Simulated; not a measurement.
# SiH₄ (singlet): one geometry, many settings at a displaced geometry (v1)

Aim: run SiH₄ (singlet) at one geometry under a spread of methods and options, and see what each costs and gives.

The runs use an electronic-structure code, Gaussian basis; the settings change from run to run.

17 further runs of the same task are left out: 7 that didn't finish, 10 set aside as unsound or not needed.

## 1. The geometry

The geometry is a PBE0/def2-TZVP stationary point (not a proven minimum) with its atoms shifted at random (size 0.040 Å).

5 atoms, charge 0, spin multiplicity 1.

Atoms are counted from 1 here; the program's logs count them from 0.

Bond lengths: Si1–H2 1.468 Å, Si1–H3 1.401 Å, Si1–H4 1.520 Å, Si1–H5 1.478 Å. Angles: H2–Si1–H3 109.8°, H2–Si1–H4 111.6°, H2–Si1–H5 113.4°, H3–Si1–H4 107.8°, H3–Si1–H5 108.7°, H4–Si1–H5 105.3°.

## 2. CASCI(2,9)/6-31G

Contents of in.yaml:

```yaml
crystal:
  periodic: [false, false, false]
  atoms:
    - {symbol: Si, position_ang: [0.003370, -0.000123, 0.005157]}
    - {symbol: H, position_ang: [0.858387, 0.842480, 0.850835]}
    - {symbol: H, position_ang: [-0.809050, -0.811379, 0.808836]}
    - {symbol: H, position_ang: [-0.907006, 0.835765, -0.879955]}
    - {symbol: H, position_ang: [0.763770, -0.863446, -0.923423]}
basis:
  gaussian: {orbitals: 6-31G}
correlation: {active_space: {window: {electrons: 2, orbitals: 9}, fixed_orbitals: true}}
```

Launch:

```sh
> dft run in.yaml --threads 1 --pin off --events-out ev --progress --plain --max-ram 2393MiB
```

The log of the run:

```text
Functional definition: HF
  name "HF"
  cite "Fock, Z. Phys. 61, 126 (1930) doi:10.1007/BF01340294"
  parent pbe
  exchange = exact_x
  correlation = 0
268 factors; integrals over basis functions are off by at most 1.5e-4 eV
mean field evaluation 1: about -7922.8176 eV, gradient 7.4e0 eV
mean field evaluation 2: about -7922.8208 eV, gradient 7.4e0 eV
mean field evaluation 4: about -7923.1249 eV, gradient 1.8e-1 eV
mean field evaluation 8: about -7923.1254 eV, gradient 2.8e-4 eV
mean field -7923.12537960 eV, -291.1694872129 hartree, gradient 1.4e-6 eV, S^2 0.000000; 0 other end points of the search recorded, 0 dependent functions left out
reference -7923.12537960 eV, -291.1694872129 hartree; 9, 9 occupied and 12, 12 virtual orbitals, 268 factors
state -7923.31895277 eV, -291.1766008960 hartree
Total energy: -7923.31895277 eV, -291.1766008960 hartree
```

Run time: 0.09 s. Hardware: 1 thread of Arm Neoverse V1, shared host.

From the report: 81 determinants; active occupations 1.99, 0.01, 0.00, 0.00, 0.00, 0.00, 0.00, 0.00, 0.00.

## 3. BCCD on UHF/6-31G

Changes to in.yaml since step 2:

```diff
@@ -10,2 +10,3 @@
   gaussian: {orbitals: 6-31G}
-correlation: {active_space: {window: {electrons: 2, orbitals: 9}, fixed_orbitals: true}}
+magnetization: {spin_polarized: true, initial_magnetization: 0}
+correlation: {method: bccd, electrons: valence}
```

Same command.

The log of the run, shortened:

```text
Functional definition: HF
  name "HF"
  cite "Fock, Z. Phys. 61, 126 (1930) doi:10.1007/BF01340294"
  parent pbe
[...]
268 factors; integrals over basis functions are off by at most 1.5e-4 eV
[...]
mean field -7923.12537960 eV, -291.1694872129 hartree, gradient 2.5e-6 eV, S^2 0.000000; 0 other end points of the search recorded, 0 dependent functions left out
5 core orbitals not correlated: weight in the atoms' cores, before any rotation towards them, 1.000 or more for the frozen orbitals, at most 0.000 for the correlated occupied ones
reference -7923.12537960 eV, -291.1694872129 hartree; 4, 4 occupied and 12, 12 virtual orbitals, 268 factors
second order -1.66046674 eV of doubles, -0.00000000 eV of singles
cycle   1  -2.08769006 eV  change   -4.3e-1 eV  update   5.2e-2
[...]
cycle   8  -2.28880103 eV  change    3.2e-6 eV  update   2.1e-6
Total energy: -7925.41418062 eV, -291.2535990992 hartree
```

Wall time 0.21 s (1 thread of Arm Neoverse V1, shared host).

From the report: ⟨S²⟩ of the determinant 0.000 (pure singlet: 0.00); correlation -2.2888 eV; largest double amplitude 0.05.

## 4. MP2 on RHF/aug-cc-pVDZ

Changes to in.yaml since step 3:

```diff
@@ -9,4 +9,4 @@
 basis:
-  gaussian: {orbitals: 6-31G}
-magnetization: {spin_polarized: true, initial_magnetization: 0}
-correlation: {method: bccd, electrons: valence}
+  gaussian: {orbitals: aug-cc-pVDZ}
+magnetization: {spin_polarized: false}
+correlation: {method: mp2, electrons: outside_noble_gas}
```

Same command.

The log of the run:

```text
Functional definition: HF
  name "HF"
  cite "Fock, Z. Phys. 61, 126 (1930) doi:10.1007/BF01340294"
  parent pbe
  exchange = exact_x
  correlation = 0
612 factors; integrals over basis functions are off by at most 6.0e-4 eV
mean field evaluation 1: about -7924.4075 eV, gradient 9.7e0 eV
mean field evaluation 2: about -7924.4071 eV, gradient 9.7e0 eV
mean field evaluation 4: about -7925.0194 eV, gradient 3.1e-1 eV
mean field evaluation 8: about -7925.0200 eV, gradient 1.5e-5 eV
mean field -7925.02000205 eV, -291.2391133039 hartree, gradient 5.0e-7 eV, S^2 0.000000; 0 other end points of the search recorded, 0 dependent functions left out
5 core orbitals not correlated: weight in the atoms' cores, before any rotation towards them, 1.000 or more for the frozen orbitals, at most 0.000 for the correlated occupied ones
reference -7925.02000205 eV, -291.2391133039 hartree; 4, 4 occupied and 54, 54 virtual orbitals, 612 factors
second order -3.31379549 eV of doubles, -0.00000000 eV of singles
Total energy: -7928.33379754 eV, -291.3608930420 hartree
```

Wall time 0.36 s (1 thread of Arm Neoverse V1, shared host).

## 5. BCCD on RHF/def2-SVP

Changes to in.yaml since step 4:

```diff
@@ -9,4 +9,4 @@
 basis:
-  gaussian: {orbitals: aug-cc-pVDZ}
+  gaussian: {orbitals: def2-SVP, point_charges: [{charge: -1.00, position_ang: [5.374, 0.769, -0.009]}]}
 magnetization: {spin_polarized: false}
-correlation: {method: mp2, electrons: outside_noble_gas}
+correlation: {method: bccd, electrons: outside_noble_gas}
```

Launched as before.

The log of the run, shortened:

```text
Functional definition: HF
  name "HF"
  cite "Fock, Z. Phys. 61, 126 (1930) doi:10.1007/BF01340294"
  parent pbe
[...]
371 factors; integrals over basis functions are off by at most 1.2e-3 eV
[...]
mean field -7922.63852358 eV, -291.1515955842 hartree, gradient 4.9e-7 eV, S^2 0.000000; 0 other end points of the search recorded, 0 dependent functions left out
5 core orbitals not correlated: weight in the atoms' cores, before any rotation towards them, 1.000 or more for the frozen orbitals, at most 0.000 for the correlated occupied ones
reference -7922.63852358 eV, -291.1515955842 hartree; 4, 4 occupied and 29, 29 virtual orbitals, 371 factors
second order -3.14714771 eV of doubles, -0.00000000 eV of singles
cycle   1  -3.75625022 eV  change   -6.1e-1 eV  update   5.3e-2
[...]
cycle   8  -3.95916907 eV  change   -1.7e-6 eV  update   2.5e-6
Total energy: -7926.59769265 eV, -291.2970923641 hartree
```

Run time: 0.24 s. Hardware: 1 thread of Arm Neoverse V1, shared host.

From the report: correlation -3.9592 eV; largest double amplitude 0.04.

## 6. BCCD(T) on UHF/def2-TZVP

Changes to in.yaml since step 5:

```diff
@@ -9,4 +9,6 @@
 basis:
-  gaussian: {orbitals: def2-SVP, point_charges: [{charge: -1.00, position_ang: [5.374, 0.769, -0.009]}]}
-magnetization: {spin_polarized: false}
-correlation: {method: bccd, electrons: outside_noble_gas}
+  gaussian: {orbitals: def2-TZVP}
+magnetization: {spin_polarized: true, initial_magnetization: 0}
+hamiltonian: {pseudopotentials: {relativity: none}}
+correlation: {method: bccd_t, electrons: outside_noble_gas}
+scf: {omitted_lower_state_checks: [cluster_reference]}
```

The command is unchanged.

The log of the run, shortened:

```text
Functional definition: HF
  name "HF"
  cite "Fock, Z. Phys. 61, 126 (1930) doi:10.1007/BF01340294"
  parent pbe
[...]
414 factors; integrals over basis functions are off by at most 7.4e-4 eV
[...]
mean field -7925.43349947 eV, -291.2543090538 hartree, gradient 3.7e-6 eV, S^2 0.000000; 0 other end points of the search recorded, 0 dependent functions left out
5 core orbitals not correlated: weight in the atoms' cores, before any rotation towards them, 1.000 or more for the frozen orbitals, at most 0.000 for the correlated occupied ones
reference -7925.43349947 eV, -291.2543090538 hartree; 4, 4 occupied and 52, 52 virtual orbitals, 414 factors
second order -3.56299215 eV of doubles, -0.00000000 eV of singles
cycle   1  -4.19766774 eV  change   -6.3e-1 eV  update   5.6e-2
[...]
cycle   8  -4.41342838 eV  change   -3.6e-6 eV  update   4.2e-6
perturbative correction -0.09698128 eV, -0.0035639962 hartree
Total energy: -7929.94390913 eV, -291.4200635515 hartree
Checks for a lower state left out: cluster_reference
```

Wall time 1.5 s (1 thread of Arm Neoverse V1, shared host).

From the report: ⟨S²⟩ of the determinant 0.000 (pure singlet: 0.00); correlation -4.5104 eV; largest double amplitude 0.03.

## 7. BCCD/6-31G

Contents of in.yaml:

```yaml
crystal:
  periodic: [false, false, false]
  atoms:
    - {symbol: Si, position_ang: [0.003370, -0.000123, 0.005157]}
    - {symbol: H, position_ang: [0.858387, 0.842480, 0.850835]}
    - {symbol: H, position_ang: [-0.809050, -0.811379, 0.808836]}
    - {symbol: H, position_ang: [-0.907006, 0.835765, -0.879955]}
    - {symbol: H, position_ang: [0.763770, -0.863446, -0.923423]}
basis:
  gaussian: {orbitals: 6-31G}
magnetization: {spin_polarized: false}
hamiltonian: {xc: {name: PBE0}}
correlation: {method: bccd, electrons: all}
```

The command is unchanged.

The log of the run, shortened:

```text
Functional definition: PBE0
  name "PBE0"
  cite "Adamo & Barone, J. Chem. Phys. 110, 6158 (1999) doi:10.1063/1.478522"
  cite "Perdew, Burke & Ernzerhof, Phys. Rev. Lett. 77, 3865 (1996) doi:10.1103/PhysRevLett.77.3865"
  parent pbe
[...]
268 factors; integrals over basis functions are off by at most 1.5e-4 eV
[...]
mean field -7937.25625835 eV, -291.6887874288 hartree, gradient 4.9e-6 eV, S^2 0.000000; 0 other end points of the search recorded, 0 dependent functions left out
reference -7922.98295842 eV, -291.1642533313 hartree; 9, 9 occupied and 12, 12 virtual orbitals, 268 factors
second order -1.81490077 eV of doubles, -0.12627425 eV of singles
cycle   1  -2.33243698 eV  change   -4.0e-1 eV  update   4.8e-2
[...]
cycle   7  -2.52011151 eV  change   -1.5e-5 eV  update   1.1e-5
Total energy: -7925.50306994 eV, -291.2568657213 hartree
```

It took 0.54 s on 1 thread of Arm Neoverse V1, shared host.

From the report: correlation -2.5201 eV; largest double amplitude 0.05.

## 8. NEVPT2(2,8)/6-31G

Changes to in.yaml since step 7:

```diff
@@ -10,4 +10,3 @@
   gaussian: {orbitals: 6-31G}
-magnetization: {spin_polarized: false}
-hamiltonian: {xc: {name: PBE0}}
-correlation: {method: bccd, electrons: all}
+correlation: {method: sc_nevpt2, electrons: valence, active_space: {window: {electrons: 2, orbitals: 8}}}
+output: {forces: true}
```

The command is unchanged.

The log of the run, shortened:

```text
Functional definition: HF
  name "HF"
  cite "Fock, Z. Phys. 61, 126 (1930) doi:10.1007/BF01340294"
  parent pbe
[...]
268 factors; integrals over basis functions are off by at most 1.5e-4 eV
[...]
mean field -7923.12537960 eV, -291.1694872129 hartree, gradient 1.4e-6 eV, S^2 0.000000; 0 other end points of the search recorded, 0 dependent functions left out
reference -7923.12537960 eV, -291.1694872129 hartree; 9, 9 occupied and 12, 12 virtual orbitals, 268 factors
state -7923.62249547 eV, -291.1877558843 hartree
state -7923.62249547 eV, -291.1877558843 hartree; corrected -7924.89776875 eV, -291.2346213128 hartree
WARN: 2 active orbitals are nearly empty or full. The corrections depend on them more than the energy does, and are more stable in an active space without them
[...]
Total energy: -7924.89776875 eV, -291.2346213128 hartree
Atom 0 at     0.003370    -0.000123     0.005157 Å, force     0.407159     1.031863    -1.518908 eV/Å
Atom 1 at     0.858387     0.842480     0.850835 Å, force     0.390830     0.329376     0.231999 eV/Å
Atom 2 at    -0.809050    -0.811379     0.808836 Å, force    -1.244654    -1.291152     1.337655 eV/Å
Atom 3 at    -0.907006     0.835765    -0.879955 Å, force     0.049626     0.143364     0.093028 eV/Å
Atom 4 at     0.763770    -0.863446    -0.923423 Å, force     0.397038    -0.213450    -0.143774 eV/Å
Dipole moment:     0.009656    -0.006342     0.038403 e Å
```

Run time: 2.7 s. Hardware: 1 thread of Arm Neoverse V1, shared host.

From the report: 64 determinants; active occupations 1.97, 0.02, 0.00, 0.00, 0.00, 0.00, 0.00, 0.00. The report marks this result as in doubt.

## 9. CCSD(T) on RHF/def2-TZVP

Changes to in.yaml since step 8:

```diff
@@ -9,4 +9,5 @@
 basis:
-  gaussian: {orbitals: 6-31G}
-correlation: {method: sc_nevpt2, electrons: valence, active_space: {window: {electrons: 2, orbitals: 8}}}
+  gaussian: {orbitals: def2-TZVP, fitting: {mean_field: def2-universal-jkfit}}
+magnetization: {spin_polarized: false}
+correlation: {method: ccsd_t, electrons: outside_noble_gas}
 output: {forces: true}
```

Launched as before.

The log of the run, shortened:

```text
Functional definition: HF
  name "HF"
  cite "Fock, Z. Phys. 61, 126 (1930) doi:10.1007/BF01340294"
  parent pbe
[...]
200 factors; integrals over basis functions are off by at most 6.9e-1 eV
[...]
mean field -7925.43337001 eV, -291.2543042962 hartree, gradient 5.9e-7 eV, S^2 0.000000; 0 other end points of the search recorded, 0 dependent functions left out
5 core orbitals not correlated: weight in the atoms' cores, before any rotation towards them, 1.000 or more for the frozen orbitals, at most 0.000 for the correlated occupied ones
reference -7925.43337001 eV, -291.2543042962 hartree; 4, 4 occupied and 52, 52 virtual orbitals, 200 factors
second order -3.53925639 eV of doubles, -0.00000000 eV of singles
cycle   1  -4.18183410 eV  change   -6.4e-1 eV  update   5.7e-2
[...]
cycle   8  -4.41170497 eV  change    3.3e-8 eV  update   3.6e-6
perturbative correction -0.09323220 eV, -0.0034262202 hartree
[...]
Total energy: -7929.93830718 eV, -291.4198576837 hartree
Atom 0 at     0.003370    -0.000123     0.005157 Å, force     0.129150     1.061015    -1.654101 eV/Å
Atom 1 at     0.858387     0.842480     0.850835 Å, force     0.188616     0.124920     0.024072 eV/Å
Atom 2 at    -0.809050    -0.811379     0.808836 Å, force    -0.966381    -1.002703     1.069075 eV/Å
Atom 3 at    -0.907006     0.835765    -0.879955 Å, force     0.418778    -0.187005     0.466748 eV/Å
Atom 4 at     0.763770    -0.863446    -0.923423 Å, force     0.229837     0.003773     0.094206 eV/Å
Dipole moment:     0.023771    -0.003981     0.039459 e Å
```

Run time: 1 s. Hardware: 1 thread of Arm Neoverse V1, shared host.

From the report: correlation -4.5049 eV; T1 0.012; largest double amplitude 0.03.

## 10. MP2 on UHF/STO-3G

Changes to in.yaml since step 9:

```diff
@@ -9,5 +9,5 @@
 basis:
-  gaussian: {orbitals: def2-TZVP, fitting: {mean_field: def2-universal-jkfit}}
-magnetization: {spin_polarized: false}
-correlation: {method: ccsd_t, electrons: outside_noble_gas}
+  gaussian: {orbitals: STO-3G, point_charges: [{charge: -0.50, position_ang: [3.617, -0.010, -0.646]}]}
+magnetization: {spin_polarized: true, initial_magnetization: 0}
+correlation: {method: mp2, electrons: outside_noble_gas}
 output: {forces: true}
```

Same command.

The log of the run, shortened:

```text
Functional definition: HF
  name "HF"
  cite "Fock, Z. Phys. 61, 126 (1930) doi:10.1007/BF01340294"
  parent pbe
[...]
142 factors; integrals over basis functions are off by at most 3.7e-5 eV
[...]
mean field -7834.41777858 eV, -287.9095430038 hartree, gradient 4.0e-6 eV, S^2 0.000000; 0 other end points of the search recorded, 0 dependent functions left out
5 core orbitals not correlated: weight in the atoms' cores, before any rotation towards them, 1.000 or more for the frozen orbitals, at most 0.000 for the correlated occupied ones
reference -7834.41777858 eV, -287.9095430038 hartree; 4, 4 occupied and 4, 4 virtual orbitals, 142 factors
second order -1.23997961 eV of doubles, -0.00000000 eV of singles
[...]
Total energy: -7835.65775819 eV, -287.9551114141 hartree
Atom 0 at     0.003370    -0.000123     0.005157 Å, force     0.456966     1.289398    -2.332110 eV/Å
Atom 1 at     0.858387     0.842480     0.850835 Å, force    -0.545537    -0.470376    -0.561216 eV/Å
Atom 2 at    -0.809050    -0.811379     0.808836 Å, force    -0.611570    -0.561584     0.677272 eV/Å
Atom 3 at    -0.907006     0.835765    -0.879955 Å, force     1.153335    -0.895965     1.341739 eV/Å
Atom 4 at     0.763770    -0.863446    -0.923423 Å, force    -0.430210     0.632603     0.864677 eV/Å
Dipole moment:     0.075338     0.003352     0.024063 e Å
```

Run time: 0.09 s. Hardware: 1 thread of Arm Neoverse V1, shared host.

From the report: ⟨S²⟩ of the determinant 0.000 (pure singlet: 0.00).

## 11. The runs in one table

Where basis and cores are those of an earlier FCI/6-31G run (-7925.4455 eV), and the state is the same kind, the miss against it is given. † marks a result that the program doubts.

```csv
level,correlated,functions,energy (eV),from FCI (meV),time
"CASCI(2,9)/6-31G",,21,-7923.3190,2126.5,0.09 s
BCCD on UHF/6-31G,valence,21,-7925.4142,31.3,0.21 s
MP2 on RHF/aug-cc-pVDZ,outside noble gas,63,-7928.3338,,0.36 s
BCCD on RHF/def2-SVP (beside a point charge),outside noble gas,38,-7926.5977,,0.24 s
BCCD(T) on UHF/def2-TZVP,outside noble gas,61,-7929.9439,,1.5 s
BCCD/6-31G (on PBE0 orbitals),all,21,-7925.5031,,0.54 s
"NEVPT2(2,8)/6-31G †",valence,21,-7924.8978,,2.7 s
CCSD(T) on RHF/def2-TZVP,outside noble gas,61,-7929.9383,,1 s
MP2 on UHF/STO-3G (beside a point charge),outside noble gas,13,-7835.6578,,0.09 s
```

## 12. Summary of results

```
quantity                       value
    runs                           9
quickest    CASCI(2,9)/6-31G, 0.09 s
 slowest  NEVPT2(2,8)/6-31G †, 2.7 s
```

Total energies in different bases, with other cores or another treatment of relativity can't be set against each other. NEVPT2(2,8)/6-31G † took 30 times as long as CASCI(2,9)/6-31G; the jobs differ in more than the method. Hartree-Fock, CASSCF and CASCI lack dynamic correlation by design.
